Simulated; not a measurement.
# Al₂H₂ (triplet): PBE, BLYP, r2SCAN, B97M-V, PBE0, B3LYP over vertical spin and charge gaps, def2-QZVPP

Aim: run Al₂H₂ (triplet) with these functionals over vertical spin and charge gaps, and hold them against the top wave-function level at the same points.

Program: an electronic-structure code, Gaussian basis. Level of theory: def2-QZVPP, all electrons in the functionals. These are calculated values, not measurements.

To be run: PBE, BLYP, r2SCAN, B97M-V, PBE0, B3LYP, at charge 0, triplet; charge 0, singlet; charge 0, quintet; charge 1, doublet; charge 1, quartet.

2 further runs of the same task are left out: 2 set aside as unsound or not needed.

## 1. The geometry

The geometry is a PBE0/def2-TZVP stationary point (not a proven minimum).

4 atoms, charge 0, spin multiplicity 3.

Atoms are counted from 1 here; the program's logs count them from 0.

Bond lengths: Al1–Al2 2.300 Å, Al1–H3 1.575 Å, Al2–H4 1.575 Å. Angles: Al2–Al1–H3 180.0°, Al1–Al2–H4 180.0°.

Coordinates:

```xyz
4
Al2H2
Al    0.0000    0.0000    1.1500
Al    0.0000    0.0000   -1.1500
H     0.0000    0.0000    2.7245
H     0.0000    0.0000   -2.7245
```

No dispersion term is added; B97M-V holds VV10 nonlocal correlation. B3LYP takes the VWN-RPA correlation.

The geometry shown and the zero of energy belong to the point charge 0, triplet. The yardstick, UCCSD(T), and other wave-function levels (R restricted, U unrestricted, valence and pair active spaces) come from earlier runs.

## 2. PBE, charge 0, triplet

in.yaml

```yaml
crystal:
  periodic: [false, false, false]
  atoms:
    - {symbol: Al, position_ang: [0.000000, 0.000000, 1.150006]}
    - {symbol: Al, position_ang: [0.000000, 0.000000, -1.150006]}
    - {symbol: H, position_ang: [0.000000, 0.000000, 2.724549]}
    - {symbol: H, position_ang: [0.000000, 0.000000, -2.724549]}
basis:
  gaussian: {orbitals: "def2-QZVPP.json"}
magnetization: {spin_polarized: true, initial_magnetization: 2}
hamiltonian: {xc: {name: PBE}}
output: {orbitals: {seedname: orbitals}}
```

The run is started by

```
$ dft run in.yaml --threads 1 --pin off --events-out ev --progress --plain --max-ram 2393MiB
```

Output (excerpt; [...] marks lines left out):

```text
Functional definition: PBE
  name "PBE"
  cite "Perdew, Burke & Ernzerhof, Phys. Rev. Lett. 77, 3865 (1996) doi:10.1103/PhysRevLett.77.3865"
  parent pbe
[...]
824 factors; their error is unknown
[...]
mean field -13217.02246268 eV, -485.7166166837 hartree, gradient 2.6e-5 eV, S^2 2.008076; 0 other end points of the search recorded, 0 dependent functions left out
reference -13217.02252023 eV, -485.7166187987 hartree; 15, 13 occupied and 185, 187 virtual orbitals, 824 factors
Total energy: -13217.02252023 eV, -485.7166187987 hartree
```

Run time: 5.5 s. Hardware: 1 thread of Arm Neoverse V2, shared host.

From the report: ⟨S²⟩ of the determinant 2.008 (pure triplet: 2.00).

## 3. PBE, charge 0, singlet

in.yaml: that of step 2 with these lines changed.

```diff
@@ -9,3 +9,3 @@
   gaussian: {orbitals: "def2-QZVPP.json"}
-magnetization: {spin_polarized: true, initial_magnetization: 2}
+magnetization: {spin_polarized: true, initial_magnetization: 0}
 hamiltonian: {xc: {name: PBE}}
```

Same command.

Output (excerpt; [...] marks lines left out):

```text
Functional definition: PBE
  name "PBE"
  cite "Perdew, Burke & Ernzerhof, Phys. Rev. Lett. 77, 3865 (1996) doi:10.1103/PhysRevLett.77.3865"
  parent pbe
[...]
824 factors; their error is unknown
[...]
mean field -13216.84825998 eV, -485.7102148526 hartree, gradient 1.5e-5 eV, S^2 1.010465; 8 other end points of the search recorded, 0 dependent functions left out
reference -13216.84831300 eV, -485.7102168011 hartree; 14, 14 occupied and 186, 186 virtual orbitals, 824 factors
Total energy: -13216.84831300 eV, -485.7102168011 hartree
```

Wall time 27 s (1 thread of Arm Neoverse V2, shared host); peak memory 0.44 GiB.

From the report: ⟨S²⟩ of the determinant 1.010 (pure singlet: 0.00). The determinant is far from a pure spin state, so its energy mixes those of several spin states (harmless only where they are near-degenerate, as at dissociation).

From charge 0, triplet: +0.174 eV.

## 4. PBE, charge 0, quintet

in.yaml: that of step 3 with these lines changed.

```diff
@@ -9,3 +9,3 @@
   gaussian: {orbitals: "def2-QZVPP.json"}
-magnetization: {spin_polarized: true, initial_magnetization: 0}
+magnetization: {spin_polarized: true, initial_magnetization: 4}
 hamiltonian: {xc: {name: PBE}}
```

Launched as before.

Output (excerpt; [...] marks lines left out):

```text
Functional definition: PBE
  name "PBE"
  cite "Perdew, Burke & Ernzerhof, Phys. Rev. Lett. 77, 3865 (1996) doi:10.1103/PhysRevLett.77.3865"
  parent pbe
[...]
824 factors; their error is unknown
[...]
mean field -13212.99865583 eV, -485.5687445097 hartree, gradient 1.7e-5 eV, S^2 6.003569; 3 other end points of the search recorded, 0 dependent functions left out
reference -13212.99872073 eV, -485.5687468946 hartree; 16, 12 occupied and 184, 188 virtual orbitals, 824 factors
Total energy: -13212.99872073 eV, -485.5687468946 hartree
```

Run time: 12 s. Hardware: 1 thread of Arm Neoverse V2, shared host; peak memory 0.37 GiB.

From the report: ⟨S²⟩ of the determinant 6.004 (pure quintet: 6.00).

From charge 0, triplet: +4.024 eV.

## 5. PBE, charge 1, doublet

in.yaml: that of step 4 with these lines changed.

```diff
@@ -9,3 +9,4 @@
   gaussian: {orbitals: "def2-QZVPP.json"}
-magnetization: {spin_polarized: true, initial_magnetization: 4}
+total_charge: 1
+magnetization: {spin_polarized: true, initial_magnetization: 1}
 hamiltonian: {xc: {name: PBE}}
```

The command is unchanged.

Output (excerpt; [...] marks lines left out):

```text
Functional definition: PBE
  name "PBE"
  cite "Perdew, Burke & Ernzerhof, Phys. Rev. Lett. 77, 3865 (1996) doi:10.1103/PhysRevLett.77.3865"
  parent pbe
[...]
824 factors; their error is unknown
[...]
mean field -13210.01313206 eV, -485.4590285347 hartree, gradient 1.5e-6 eV, S^2 0.755224; 1 other end points of the search recorded, 0 dependent functions left out
reference -13210.01318753 eV, -485.4590305732 hartree; 14, 13 occupied and 186, 187 virtual orbitals, 824 factors
Total energy: -13210.01318753 eV, -485.4590305732 hartree
```

Wall time 8.5 s (1 thread of Arm Neoverse V2, shared host); peak memory 0.35 GiB.

From the report: ⟨S²⟩ of the determinant 0.755 (pure doublet: 0.75).

From charge 0, triplet: +7.009 eV.

## 6. PBE, charge 1, quartet

in.yaml: that of step 5 with these lines changed.

```diff
@@ -10,3 +10,3 @@
 total_charge: 1
-magnetization: {spin_polarized: true, initial_magnetization: 1}
+magnetization: {spin_polarized: true, initial_magnetization: 3}
 hamiltonian: {xc: {name: PBE}}
```

The command is unchanged.

Output (excerpt; [...] marks lines left out):

```text
Functional definition: PBE
  name "PBE"
  cite "Perdew, Burke & Ernzerhof, Phys. Rev. Lett. 77, 3865 (1996) doi:10.1103/PhysRevLett.77.3865"
  parent pbe
[...]
824 factors; their error is unknown
[...]
mean field -13207.19464186 eV, -485.3554509305 hartree, gradient 3.7e-6 eV, S^2 3.751819; 3 other end points of the search recorded, 0 dependent functions left out
reference -13207.19470059 eV, -485.3554530886 hartree; 15, 12 occupied and 185, 188 virtual orbitals, 824 factors
Total energy: -13207.19470059 eV, -485.3554530886 hartree
```

Wall time 13 s (1 thread of Arm Neoverse V2, shared host); peak memory 0.37 GiB.

From the report: ⟨S²⟩ of the determinant 3.752 (pure quartet: 3.75).

From charge 0, triplet: +9.828 eV.

## 7. BLYP, charge 0, triplet

in.yaml: that of step 6 with these lines changed.

```diff
@@ -9,5 +9,3 @@
   gaussian: {orbitals: "def2-QZVPP.json"}
-total_charge: 1
-magnetization: {spin_polarized: true, initial_magnetization: 3}
-hamiltonian: {xc: {name: PBE}}
-output: {orbitals: {seedname: orbitals}}
+magnetization: {spin_polarized: true, initial_magnetization: 2}
+hamiltonian: {xc: {name: BLYP}}
```

Same command.

Output (excerpt; [...] marks lines left out):

```text
Functional definition: BLYP
  name "BLYP"
  cite "Becke, Phys. Rev. A 38, 3098 (1988) doi:10.1103/PhysRevA.38.3098"
  cite "Lee, Yang & Parr, Phys. Rev. B 37, 785 (1988) doi:10.1103/PhysRevB.37.785"
[...]
824 factors; their error is unknown
[...]
mean field -13224.57010757 eV, -485.9939875176 hartree, gradient 1.9e-6 eV, S^2 2.004425; 0 other end points of the search recorded, 0 dependent functions left out
reference -13224.57042680 eV, -485.9939992491 hartree; 15, 13 occupied and 185, 187 virtual orbitals, 824 factors
Total energy: -13224.57042680 eV, -485.9939992491 hartree
```

Run time: 7 s. Hardware: 1 thread of Arm Neoverse V2, shared host.

From the report: ⟨S²⟩ of the determinant 2.004 (pure triplet: 2.00).

## 8. BLYP, charge 0, singlet

in.yaml: that of step 7 with these lines changed.

```diff
@@ -9,3 +9,3 @@
   gaussian: {orbitals: "def2-QZVPP.json"}
-magnetization: {spin_polarized: true, initial_magnetization: 2}
+magnetization: {spin_polarized: true, initial_magnetization: 0}
 hamiltonian: {xc: {name: BLYP}}
```

Launched as before.

Output (excerpt; [...] marks lines left out):

```text
Functional definition: BLYP
  name "BLYP"
  cite "Becke, Phys. Rev. A 38, 3098 (1988) doi:10.1103/PhysRevA.38.3098"
  cite "Lee, Yang & Parr, Phys. Rev. B 37, 785 (1988) doi:10.1103/PhysRevB.37.785"
[...]
824 factors; their error is unknown
[...]
mean field -13224.46969567 eV, -485.9902974485 hartree, gradient 1.4e-5 eV, S^2 1.007156; 7 other end points of the search recorded, 0 dependent functions left out
reference -13224.47001033 eV, -485.9903090119 hartree; 14, 14 occupied and 186, 186 virtual orbitals, 824 factors
Total energy: -13224.47001033 eV, -485.9903090119 hartree
```

It took 28 s on 1 thread of Arm Neoverse V2, shared host; peak memory 0.44 GiB.

From the report: ⟨S²⟩ of the determinant 1.007 (pure singlet: 0.00). The determinant is far from a pure spin state, so its energy mixes those of several spin states (harmless only where they are near-degenerate, as at dissociation).

From charge 0, triplet: +0.100 eV.

## 9. BLYP, charge 0, quintet

in.yaml: that of step 8 with these lines changed.

```diff
@@ -9,3 +9,3 @@
   gaussian: {orbitals: "def2-QZVPP.json"}
-magnetization: {spin_polarized: true, initial_magnetization: 0}
+magnetization: {spin_polarized: true, initial_magnetization: 4}
 hamiltonian: {xc: {name: BLYP}}
```

Launched as before.

Output (excerpt; [...] marks lines left out):

```text
Functional definition: BLYP
  name "BLYP"
  cite "Becke, Phys. Rev. A 38, 3098 (1988) doi:10.1103/PhysRevA.38.3098"
  cite "Lee, Yang & Parr, Phys. Rev. B 37, 785 (1988) doi:10.1103/PhysRevB.37.785"
[...]
824 factors; their error is unknown
[...]
mean field -13220.43370708 eV, -485.8419776035 hartree, gradient 3.4e-5 eV, S^2 6.004117; 0 other end points of the search recorded, 0 dependent functions left out
reference -13220.43403096 eV, -485.8419895057 hartree; 16, 12 occupied and 184, 188 virtual orbitals, 824 factors
Total energy: -13220.43403096 eV, -485.8419895057 hartree
```

It took 7 s on 1 thread of Arm Neoverse V2, shared host.

From the report: ⟨S²⟩ of the determinant 6.004 (pure quintet: 6.00).

From charge 0, triplet: +4.136 eV.

## 10. BLYP, charge 1, doublet

in.yaml: that of step 9 with these lines changed.

```diff
@@ -9,3 +9,4 @@
   gaussian: {orbitals: "def2-QZVPP.json"}
-magnetization: {spin_polarized: true, initial_magnetization: 4}
+total_charge: 1
+magnetization: {spin_polarized: true, initial_magnetization: 1}
 hamiltonian: {xc: {name: BLYP}}
```

The command is unchanged.

Output (excerpt; [...] marks lines left out):

```text
Functional definition: BLYP
  name "BLYP"
  cite "Becke, Phys. Rev. A 38, 3098 (1988) doi:10.1103/PhysRevA.38.3098"
  cite "Lee, Yang & Parr, Phys. Rev. B 37, 785 (1988) doi:10.1103/PhysRevB.37.785"
[...]
824 factors; their error is unknown
[...]
mean field -13217.85141010 eV, -485.7470799396 hartree, gradient 2.3e-6 eV, S^2 0.753388; 1 other end points of the search recorded, 0 dependent functions left out
reference -13217.85174181 eV, -485.7470921299 hartree; 14, 13 occupied and 186, 187 virtual orbitals, 824 factors
Total energy: -13217.85174181 eV, -485.7470921299 hartree
```

Run time: 9 s. Hardware: 1 thread of Arm Neoverse V2, shared host; peak memory 0.35 GiB.

From the report: ⟨S²⟩ of the determinant 0.753 (pure doublet: 0.75).

From charge 0, triplet: +6.719 eV.

## 11. BLYP, charge 1, quartet

in.yaml: that of step 10 with these lines changed.

```diff
@@ -10,3 +10,3 @@
 total_charge: 1
-magnetization: {spin_polarized: true, initial_magnetization: 1}
+magnetization: {spin_polarized: true, initial_magnetization: 3}
 hamiltonian: {xc: {name: BLYP}}
```

The command is unchanged.

Output (excerpt; [...] marks lines left out):

```text
Functional definition: BLYP
  name "BLYP"
  cite "Becke, Phys. Rev. A 38, 3098 (1988) doi:10.1103/PhysRevA.38.3098"
  cite "Lee, Yang & Parr, Phys. Rev. B 37, 785 (1988) doi:10.1103/PhysRevB.37.785"
[...]
824 factors; their error is unknown
[...]
mean field -13214.79509715 eV, -485.6347625103 hartree, gradient 4.3e-5 eV, S^2 3.752934; 3 other end points of the search recorded, 0 dependent functions left out
reference -13214.79542743 eV, -485.6347746479 hartree; 15, 12 occupied and 185, 188 virtual orbitals, 824 factors
Total energy: -13214.79542743 eV, -485.6347746479 hartree
```

Wall time 14 s (1 thread of Arm Neoverse V2, shared host); peak memory 0.37 GiB.

From the report: ⟨S²⟩ of the determinant 3.753 (pure quartet: 3.75).

From charge 0, triplet: +9.775 eV.

## 12. r2SCAN, charge 0, triplet

in.yaml: that of step 11 with these lines changed.

```diff
@@ -9,4 +9,3 @@
   gaussian: {orbitals: "def2-QZVPP.json"}
-total_charge: 1
-magnetization: {spin_polarized: true, initial_magnetization: 3}
-hamiltonian: {xc: {name: BLYP}}
+magnetization: {spin_polarized: true, initial_magnetization: 2}
+hamiltonian: {xc: {name: r2SCAN}}
```

Same command.

Output (excerpt; [...] marks lines left out):

```text
Functional definition: r2SCAN
  name "r2SCAN"
  cite "Furness, Kaplan, Ning, Perdew & Sun, J. Phys. Chem. Lett. 11, 8208 (2020) doi:10.1021/acs.jpclett.0c02405"
  cite "Furness, Kaplan, Ning, Perdew & Sun, J. Phys. Chem. Lett. 11, 9248 (2020) doi:10.1021/acs.jpclett.0c03077"
  parent r2scan
[...]
824 factors; their error is unknown
[...]
mean field -13223.00632974 eV, -485.9365197423 hartree, gradient 1.9e-5 eV, S^2 2.018239; 0 other end points of the search recorded, 0 dependent functions left out
reference -13223.00635915 eV, -485.9365208233 hartree; 15, 13 occupied and 185, 187 virtual orbitals, 824 factors
Total energy: -13223.00635915 eV, -485.9365208233 hartree
```

It took 12 s on 1 thread of Arm Neoverse V2, shared host; peak memory 0.27 GiB.

From the report: ⟨S²⟩ of the determinant 2.018 (pure triplet: 2.00).

## 13. r2SCAN, charge 0, singlet

in.yaml: that of step 12 with these lines changed.

```diff
@@ -9,3 +9,3 @@
   gaussian: {orbitals: "def2-QZVPP.json"}
-magnetization: {spin_polarized: true, initial_magnetization: 2}
+magnetization: {spin_polarized: true, initial_magnetization: 0}
 hamiltonian: {xc: {name: r2SCAN}}
```

Same command.

Output (excerpt; [...] marks lines left out):

```text
Functional definition: r2SCAN
  name "r2SCAN"
  cite "Furness, Kaplan, Ning, Perdew & Sun, J. Phys. Chem. Lett. 11, 8208 (2020) doi:10.1021/acs.jpclett.0c02405"
  cite "Furness, Kaplan, Ning, Perdew & Sun, J. Phys. Chem. Lett. 11, 9248 (2020) doi:10.1021/acs.jpclett.0c03077"
  parent r2scan
[...]
824 factors; their error is unknown
[...]
mean field -13222.90145058 eV, -485.9326655043 hartree, gradient 1.2e-5 eV, S^2 1.022416; 6 other end points of the search recorded, 0 dependent functions left out
reference -13222.90148082 eV, -485.9326666154 hartree; 14, 14 occupied and 186, 186 virtual orbitals, 824 factors
Total energy: -13222.90148082 eV, -485.9326666154 hartree
```

Wall time 50 s (1 thread of Arm Neoverse V2, shared host); peak memory 0.49 GiB.

From the report: ⟨S²⟩ of the determinant 1.022 (pure singlet: 0.00). The determinant is far from a pure spin state, so its energy mixes those of several spin states (harmless only where they are near-degenerate, as at dissociation).

From charge 0, triplet: +0.105 eV.

## 14. r2SCAN, charge 0, quintet

in.yaml: that of step 13 with these lines changed.

```diff
@@ -9,3 +9,3 @@
   gaussian: {orbitals: "def2-QZVPP.json"}
-magnetization: {spin_polarized: true, initial_magnetization: 0}
+magnetization: {spin_polarized: true, initial_magnetization: 4}
 hamiltonian: {xc: {name: r2SCAN}}
```

Launched as before.

Output (excerpt; [...] marks lines left out):

```text
Functional definition: r2SCAN
  name "r2SCAN"
  cite "Furness, Kaplan, Ning, Perdew & Sun, J. Phys. Chem. Lett. 11, 8208 (2020) doi:10.1021/acs.jpclett.0c02405"
  cite "Furness, Kaplan, Ning, Perdew & Sun, J. Phys. Chem. Lett. 11, 9248 (2020) doi:10.1021/acs.jpclett.0c03077"
  parent r2scan
[...]
824 factors; their error is unknown
[...]
mean field -13218.94952016 eV, -485.7874347401 hartree, gradient 6.6e-5 eV, S^2 6.009406; 2 other end points of the search recorded, 0 dependent functions left out
reference -13218.94955165 eV, -485.7874358975 hartree; 16, 12 occupied and 184, 188 virtual orbitals, 824 factors
Total energy: -13218.94955165 eV, -485.7874358975 hartree
```

Run time: 15 s. Hardware: 1 thread of Arm Neoverse V2, shared host; peak memory 0.27 GiB.

From the report: ⟨S²⟩ of the determinant 6.009 (pure quintet: 6.00).

From charge 0, triplet: +4.057 eV.

## 15. r2SCAN, charge 1, doublet

in.yaml: that of step 14 with these lines changed.

```diff
@@ -9,3 +9,4 @@
   gaussian: {orbitals: "def2-QZVPP.json"}
-magnetization: {spin_polarized: true, initial_magnetization: 4}
+total_charge: 1
+magnetization: {spin_polarized: true, initial_magnetization: 1}
 hamiltonian: {xc: {name: r2SCAN}}
```

Launched as before.

Output (excerpt; [...] marks lines left out):

```text
Functional definition: r2SCAN
  name "r2SCAN"
  cite "Furness, Kaplan, Ning, Perdew & Sun, J. Phys. Chem. Lett. 11, 8208 (2020) doi:10.1021/acs.jpclett.0c02405"
  cite "Furness, Kaplan, Ning, Perdew & Sun, J. Phys. Chem. Lett. 11, 9248 (2020) doi:10.1021/acs.jpclett.0c03077"
  parent r2scan
[...]
824 factors; their error is unknown
[...]
mean field -13215.92414340 eV, -485.6762541948 hartree, gradient 3.8e-5 eV, S^2 0.761610; 1 other end points of the search recorded, 0 dependent functions left out
reference -13215.92416473 eV, -485.6762549786 hartree; 14, 13 occupied and 186, 187 virtual orbitals, 824 factors
Total energy: -13215.92416473 eV, -485.6762549786 hartree
```

Run time: 17 s. Hardware: 1 thread of Arm Neoverse V2, shared host; peak memory 0.39 GiB.

From the report: ⟨S²⟩ of the determinant 0.762 (pure doublet: 0.75).

From charge 0, triplet: +7.082 eV.

## 16. r2SCAN, charge 1, quartet

in.yaml: that of step 15 with these lines changed.

```diff
@@ -10,3 +10,3 @@
 total_charge: 1
-magnetization: {spin_polarized: true, initial_magnetization: 1}
+magnetization: {spin_polarized: true, initial_magnetization: 3}
 hamiltonian: {xc: {name: r2SCAN}}
```

Same command.

Output (excerpt; [...] marks lines left out):

```text
Functional definition: r2SCAN
  name "r2SCAN"
  cite "Furness, Kaplan, Ning, Perdew & Sun, J. Phys. Chem. Lett. 11, 8208 (2020) doi:10.1021/acs.jpclett.0c02405"
  cite "Furness, Kaplan, Ning, Perdew & Sun, J. Phys. Chem. Lett. 11, 9248 (2020) doi:10.1021/acs.jpclett.0c03077"
  parent r2scan
[...]
824 factors; their error is unknown
[...]
mean field -13213.12370527 eV, -485.5733399918 hartree, gradient 1.2e-5 eV, S^2 3.753471; 0 other end points of the search recorded, 0 dependent functions left out
reference -13213.12372677 eV, -485.5733407819 hartree; 15, 12 occupied and 185, 188 virtual orbitals, 824 factors
Total energy: -13213.12372677 eV, -485.5733407819 hartree
```

Run time: 14 s. Hardware: 1 thread of Arm Neoverse V2, shared host; peak memory 0.27 GiB.

From the report: ⟨S²⟩ of the determinant 3.753 (pure quartet: 3.75).

From charge 0, triplet: +9.883 eV.

## 17. B97M-V, charge 0, triplet

in.yaml: that of step 16 with these lines changed.

```diff
@@ -9,4 +9,3 @@
   gaussian: {orbitals: "def2-QZVPP.json"}
-total_charge: 1
-magnetization: {spin_polarized: true, initial_magnetization: 3}
-hamiltonian: {xc: {name: r2SCAN}}
+magnetization: {spin_polarized: true, initial_magnetization: 2}
+hamiltonian: {xc: {name: B97M-V}}
```

Same command.

Output (excerpt; [...] marks lines left out):

```text
Functional definition: B97M-V
  name "B97M-V"
  cite "Mardirossian & Head-Gordon, J. Chem. Phys. 142, 074111 (2015) doi:10.1063/1.4907719"
  cite "Becke, J. Chem. Phys. 107, 8554 (1997) doi:10.1063/1.475007"
  cite "Vydrov & Van Voorhis, J. Chem. Phys. 133, 244103 (2010) doi:10.1063/1.3521275"
  # Of w^i u^j: cxij and so on, Table III.
[...]
  gx(w, u) = cx00 + cx01*u + cx02*u^2 + (cx10 + cx11*u)*w
[...]
  gos(w, u) = cos00 + cos01*u + cos03*u^3 + cos10*w + cos32*w^3*u^2
[...]
      + integral(e_c_pw_mod_opposite_spin*gos(b97_w_opposite, b97_u_opposite)) + vv10(b, c)
824 factors; their error is unknown
[...]
mean field -13221.45987528 eV, -485.8796885893 hartree, gradient 3.1e-5 eV, S^2 2.009027; 0 other end points of the search recorded, 0 dependent functions left out
reference -13221.45995565 eV, -485.8796915426 hartree; 15, 13 occupied and 185, 187 virtual orbitals, 824 factors
Total energy: -13221.45995565 eV, -485.8796915426 hartree
```

Run time: 19 s. Hardware: 1 thread of Arm Neoverse V2, shared host; peak memory 0.34 GiB.

From the report: ⟨S²⟩ of the determinant 2.009 (pure triplet: 2.00).

## 18. B97M-V, charge 0, singlet

in.yaml: that of step 17 with these lines changed.

```diff
@@ -9,3 +9,3 @@
   gaussian: {orbitals: "def2-QZVPP.json"}
-magnetization: {spin_polarized: true, initial_magnetization: 2}
+magnetization: {spin_polarized: true, initial_magnetization: 0}
 hamiltonian: {xc: {name: B97M-V}}
```

Launched as before.

Output (excerpt; [...] marks lines left out):

```text
Functional definition: B97M-V
  name "B97M-V"
  cite "Mardirossian & Head-Gordon, J. Chem. Phys. 142, 074111 (2015) doi:10.1063/1.4907719"
  cite "Becke, J. Chem. Phys. 107, 8554 (1997) doi:10.1063/1.475007"
  cite "Vydrov & Van Voorhis, J. Chem. Phys. 133, 244103 (2010) doi:10.1063/1.3521275"
  # Of w^i u^j: cxij and so on, Table III.
[...]
  gx(w, u) = cx00 + cx01*u + cx02*u^2 + (cx10 + cx11*u)*w
[...]
  gos(w, u) = cos00 + cos01*u + cos03*u^3 + cos10*w + cos32*w^3*u^2
[...]
      + integral(e_c_pw_mod_opposite_spin*gos(b97_w_opposite, b97_u_opposite)) + vv10(b, c)
824 factors; their error is unknown
[...]
mean field -13221.18238887 eV, -485.8694911515 hartree, gradient 2.0e-5 eV, S^2 1.005045; 7 other end points of the search recorded, 0 dependent functions left out
reference -13221.18246374 eV, -485.8694939030 hartree; 14, 14 occupied and 186, 186 virtual orbitals, 824 factors
Total energy: -13221.18246374 eV, -485.8694939030 hartree
```

Run time: 1.7 min. Hardware: 1 thread of Arm Neoverse V2, shared host; peak memory 0.57 GiB.

From the report: ⟨S²⟩ of the determinant 1.005 (pure singlet: 0.00). The determinant is far from a pure spin state, so its energy mixes those of several spin states (harmless only where they are near-degenerate, as at dissociation).

From charge 0, triplet: +0.277 eV.

(Part 1 of 2 ends here.)
